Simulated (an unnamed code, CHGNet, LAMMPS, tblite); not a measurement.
**How well does each level of theory give the elastic constant C44 of zinc-blende ZnS?**

Reference value: 44.8 GPa (measured, temperature not stated, no zero-point or thermal correction, our sources range from 44.8 to 46.2; as tabulated in Oses et al. (2018), arXiv:1811.08464).

```csv
level (code),value (GPa),cell (Å³/atom),difference (%)
Stillinger–Weber CdTeZnSeHgS0.sw (LAMMPS),23.6,19.75,-47
GFN1-xTB (tblite),25.9,22.43,-42
CHGNet 0.3.0,27.4,20.21,-39
LDA (unnamed code),52.1,18.57,+16.3
PBE (unnamed code),46.0,20.16,+2.7
r²SCAN (unnamed code),50.1,19.56,+11.8
LC-ωPBE (unnamed code),54.4,19.08,+21
r²SCAN0 (unnamed code),50.6,19.61,+12.9
Hartree–Fock (unnamed code),47.9,21.80,+6.9
```

The reference's temperature isn't stated, so close values are not ranked against it. Off by more than 25 %, or 35 % on the side where a correction would as a rule narrow the miss (bounds picked here): Stillinger–Weber CdTeZnSeHgS0.sw (-47 %), GFN1-xTB (-42 %), CHGNet 0.3.0 (-39 %).

The measured value isn't corrected to a static lattice, so vibrations enter the comparison. A static lattice is as a rule stiffer than a warm one, by over a tenth in soft solids. GFN1-xTB: the method was fitted mainly to molecules. GFN1-xTB: the run uses a supercell at the zone centre in place of a k mesh. Each level is taken at its own relaxed cell. Cutoffs and k meshes differ between the levels. The unnamed code's density-functional and Hartree–Fock values are scalar-relativistic unless marked +SOC, with PAW data made under PBE.

Empirical potentials (Stillinger–Weber CdTeZnSeHgS0.sw) are fitted to chosen data: where that held the value shown, agreement is built in, and what lay outside the fit can be far off. Machine-learned potentials (CHGNet 0.3.0) are trained on DFT data: a solid inside that data is no test of them.

Differences are worked out from the printed values.

The unnamed code is a first-principles code.
